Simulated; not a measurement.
Question: Sr (fcc (Cu type), Fm-3m) is relaxed with DFT-PBE+D3(BJ) with PAW potentials. What lattice parameters of the conventional cell result?

Answer: a = 5.929 Å.

Measured, for comparison: a (Å) 6.045 [static lattice; 0 K; as given in Gábor I. Csonka, John P. Perdew, Adrienn Ruzsinszky et al., Physical Review B (2009), arXiv:0903.4037] against 5.929. The calculation is for a static lattice.

The PBE+D3(BJ) relaxation kept the symmetry of its start. The pairwise dispersion correction was not fitted to metals.

Potentials: the later of the program's two PAW sets.
